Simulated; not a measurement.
Results of PBE (plane waves, PAW) for 1T (CdI2-type) ZrS2.

Run with plane-wave cutoff 520 eV, 12×12×6 k mesh (along the axes of the cell as run), Fermi–Dirac smearing 0.01 eV, scalar-relativistic PAW data made under PBE.

Cell (relaxed at this level):

```cif
data_S2Zr
_chemical_formula_sum 'Zr1 S2'
_space_group_name_H-M_alt 'P 1'
_space_group_IT_number 1
_cell_length_a 3.68509
_cell_length_b 3.68509
_cell_length_c 6.73991
_cell_angle_alpha 90.000
_cell_angle_beta 90.000
_cell_angle_gamma 120.000
loop_
_space_group_symop_operation_xyz
  'x, y, z'
loop_
_atom_site_label
_atom_site_type_symbol
_atom_site_fract_x
_atom_site_fract_y
_atom_site_fract_z
_atom_site_occupancy
Zr1 Zr 0.00000 0.00000 0.00000 1
S1 S 0.33333 0.66667 0.21491 1
S2 S 0.66667 0.33333 0.78509 1
```

Task: Estimate the bulk modulus B0, band gap and smallest direct gap on the k points sampled that the calculation returns.

Result: 
bulk modulus B0: 2.13 GPa
band gap: 1.13 eV
smallest direct gap on the k points sampled: 1.69 eV

Measured, for comparison: band gap 1.7 eV (temperature not stated, not corrected to a static lattice, fundamental, indirect, our sources range from 1.68 to 1.78; as tabulated in Rybak et al. (2022), arXiv:2210.12074).

Note: for a layered or molecular solid the relaxed cell lies over 5 % above the published volume, where the minimum can be shallow; the cell comes from a level without a dispersion term, which matters for the spacing of layers, chains or molecules; the bulk modulus comes from volumes at which shape and atoms were relaxed.

Spin–orbit coupling is not included.

Computing time: around 5 core-minutes (rough).
